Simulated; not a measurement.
# AlBH₂ (triplet): one geometry, many settings at scale of all distances = 1.116

What do other methods and options give for AlBH₂ (triplet) at this geometry, and how long do they take?

The runs use an electronic-structure code, Gaussian basis; the settings change from run to run.

11 further runs of the same task are left out: 9 that didn't finish, 2 set aside as unsound or not needed.

**1. The system**

The geometry derives from a PBE0/def2-TZVP stationary point (not a proven minimum). All distances are scaled together.

4 atoms, charge 0, spin multiplicity 3.

Atoms are counted from 1 here; the program's logs count them from 0.

Bond lengths: B1–Al2 2.321 Å, Al2–H3 1.768 Å, Al2–H4 1.768 Å. Angles: B1–Al2–H3 117.0°, B1–Al2–H4 117.0°, H3–Al2–H4 125.9°.

**2. NEVPT4(SD)(8,6)/STO-3G**

in.yaml reads:

```yaml
crystal:
  periodic: [false, false, false]
  atoms:
    - {symbol: B, position_ang: [0.000000, 0.000000, 1.731049]}
    - {symbol: Al, position_ang: [0.000000, 0.000000, -0.589481]}
    - {symbol: H, position_ang: [0.000000, -1.575041, -1.393567]}
    - {symbol: H, position_ang: [0.000000, 1.575041, -1.393567]}
basis:
  gaussian: {orbitals: STO-3G, point_charges: [{charge: 0.50, position_ang: [4.438, -0.722, 0.512]}]}
magnetization: {spin_polarized: false, initial_magnetization: 2}
correlation: {method: fic_nevpt4_sd, electrons: outside_noble_gas, active_space: {window: {electrons: 8, orbitals: 6}}}
```

The run is started by

```bash
> dft run in.yaml --threads 1 --pin off --events-out ev --progress --plain --max-ram 2393MiB
```

The log of the run:

```text
Functional definition: HF
  name "HF"
  cite "Fock, Z. Phys. 61, 126 (1930) doi:10.1007/BF01340294"
  parent pbe
  exchange = exact_x
  correlation = 0
179 factors; integrals over basis functions are off by at most 1.3e-4 eV
mean field evaluation 1: about -7188.8931 eV, gradient 1.2e1 eV
mean field evaluation 2: about -7188.9007 eV, gradient 1.2e1 eV
mean field evaluation 4: about -7190.8331 eV, gradient 2.3e0 eV
mean field evaluation 8: about -7191.1209 eV, gradient 4.3e-2 eV
mean field evaluation 16: about -7191.0160 eV, gradient 3.3e-1 eV
mean field -7191.12099334 eV, -264.2688221885 hartree, gradient 1.3e-6 eV, S^2 2.000000; 4 other end points of the search recorded, 0 dependent functions left out
reference -7191.12099334 eV, -264.2688221885 hartree; 11, 9 occupied and 5, 7 virtual orbitals, 179 factors
state -7191.77572644 eV, -264.2928831862 hartree
state -7191.77572644 eV, -264.2928831862 hartree; corrected -7193.17819779 eV, -264.3444230575 hartree
state -7191.77208421 eV, -264.2927493366 hartree
state -7191.77208421 eV, -264.2927493366 hartree; corrected -7193.17761439 eV, -264.3444016179 hartree
state -7191.77572644 eV, -264.2928831862 hartree; corrected -7193.17819779 eV, -264.3444230575 hartree
state -7191.40012959 eV, -264.2790802562 hartree
state -7191.40012959 eV, -264.2790802562 hartree; corrected -7193.15531929 eV, -264.3435822882 hartree
state -7191.77572644 eV, -264.2928831862 hartree; corrected -7193.17819779 eV, -264.3444230575 hartree
Total energy: -7193.17819779 eV, -264.3444230575 hartree
```

Run time: 0.78 s. Hardware: 1 thread of Intel Xeon Platinum 8488C, shared host.

From the report: 225 determinants; active occupations 2.00, 2.00, 1.95, 1.00, 1.00, 0.05.

**3. CISD/aug-cc-pVDZ**

in.yaml reads:

```yaml
crystal:
  periodic: [false, false, false]
  atoms:
    - {symbol: B, position_ang: [0.000000, 0.000000, 1.731049]}
    - {symbol: Al, position_ang: [0.000000, 0.000000, -0.589481]}
    - {symbol: H, position_ang: [0.000000, -1.575041, -1.393567]}
    - {symbol: H, position_ang: [0.000000, 1.575041, -1.393567]}
basis:
  gaussian: {orbitals: aug-cc-pVDZ}
magnetization: {spin_polarized: false, initial_magnetization: 2}
correlation: {active_space: {ras: {orbitals: [3, 2, 57], electrons: 8, max_holes: 2, max_particles: 2}, fixed_orbitals: true}}
output: {forces: true}
```

Launched as before.

The log of the run, shortened:

```text
Functional definition: HF
  name "HF"
  cite "Fock, Z. Phys. 61, 126 (1930) doi:10.1007/BF01340294"
  parent pbe
[...]
669 factors; integrals over basis functions are off by at most 4.8e-4 eV
[...]
mean field -7281.76067231 eV, -267.5997689526 hartree, gradient 1.8e-6 eV, S^2 2.000000; 7 other end points of the search recorded, 0 dependent functions left out
reference -7281.76067231 eV, -267.5997689526 hartree; 11, 9 occupied and 57, 59 virtual orbitals, 669 factors
state -7285.53021753 eV, -267.7382971847 hartree
[...]
Total energy: -7285.53021753 eV, -267.7382971847 hartree
Atom 0 at     0.000000     0.000000     1.731049 Å, force     0.000000     0.000000    -1.541041 eV/Å
Atom 1 at     0.000000     0.000000    -0.589481 Å, force    -0.000000     0.000000    -0.057090 eV/Å
Atom 2 at     0.000000    -1.575041    -1.393567 Å, force     0.000000     1.605430     0.799065 eV/Å
Atom 3 at     0.000000     1.575041    -1.393567 Å, force     0.000000    -1.605430     0.799065 eV/Å
Dipole moment:    -0.000000    -0.000000    -0.076784 e Å
```

Wall time 10 s (1 thread of Intel Xeon Platinum 8488C, shared host); peak memory 0.49 GiB.

From the report: 69,448 determinants.

**4. CASSCF(4,8)/6-31G**

in.yaml: that of step 3 with these lines changed.

```diff
@@ -8,5 +8,5 @@
 basis:
-  gaussian: {orbitals: aug-cc-pVDZ}
+  gaussian: {orbitals: 6-31G}
 magnetization: {spin_polarized: false, initial_magnetization: 2}
-correlation: {active_space: {ras: {orbitals: [3, 2, 57], electrons: 8, max_holes: 2, max_particles: 2}, fixed_orbitals: true}}
-output: {forces: true}
+correlation: {active_space: {window: {electrons: 4, orbitals: 8}}}
+accuracy: high
```

The command is unchanged.

The log of the run:

```text
Functional definition: HF
  name "HF"
  cite "Fock, Z. Phys. 61, 126 (1930) doi:10.1007/BF01340294"
  parent pbe
  exchange = exact_x
  correlation = 0
599 factors; integrals over basis functions are off by at most 3.9e-9 eV
mean field evaluation 1: about -7278.3606 eV, gradient 9.2e0 eV
mean field evaluation 2: about -7278.3651 eV, gradient 9.2e0 eV
mean field evaluation 4: about -7280.1824 eV, gradient 2.6e0 eV
mean field evaluation 8: about -7280.5377 eV, gradient 2.5e-1 eV
mean field evaluation 16: about -7280.5388 eV, gradient 2.1e-8 eV
mean field evaluation 32: about -7280.5161 eV, gradient 8.1e-1 eV
mean field -7280.53884936 eV, -267.5548677874 hartree, gradient 2.1e-8 eV, S^2 2.000000; 6 other end points of the search recorded, 0 dependent functions left out
reference -7280.53884936 eV, -267.5548677874 hartree; 11, 9 occupied and 15, 17 virtual orbitals, 599 factors
state -7281.63782027 eV, -267.5952542236 hartree
Total energy: -7281.63782027 eV, -267.5952542236 hartree
```

Wall time 4.8 s (1 thread of Intel Xeon Platinum 8488C, shared host).

From the report: 784 determinants; active occupations 1.93, 0.99, 0.99, 0.03, 0.03, 0.02, 0.01, 0.00.

**5. The runs in one table**

Where basis and cores are those of an earlier FCI/6-31G run (-7283.1516 eV), and the state is the same kind, the miss against it is given.

```tsv
level	correlated	functions	energy (eV)	from FCI (meV)	time
NEVPT4(SD)(8,6)/STO-3G (beside a point charge)	outside noble gas	16	-7193.1782		0.78 s
CISD/aug-cc-pVDZ	outside noble gas	68	-7285.5302		10 s
CASSCF(4,8)/6-31G		26	-7281.6378	1513.8	4.8 s
```

**6. What came out**

| quantity | value |
| --- | --- |
| runs | 3 |
| quickest | NEVPT4(SD)(8,6)/STO-3G (beside a point charge), 0.78 s |
| slowest | CISD/aug-cc-pVDZ, 10 s |

**Reading.** Total energies in different bases, with other cores or another treatment of relativity can't be set against each other. CISD/aug-cc-pVDZ took 13 times as long as NEVPT4(SD)(8,6)/STO-3G (beside a point charge); the jobs differ in more than the method. Hartree-Fock, CASSCF and CASCI lack dynamic correlation by design.
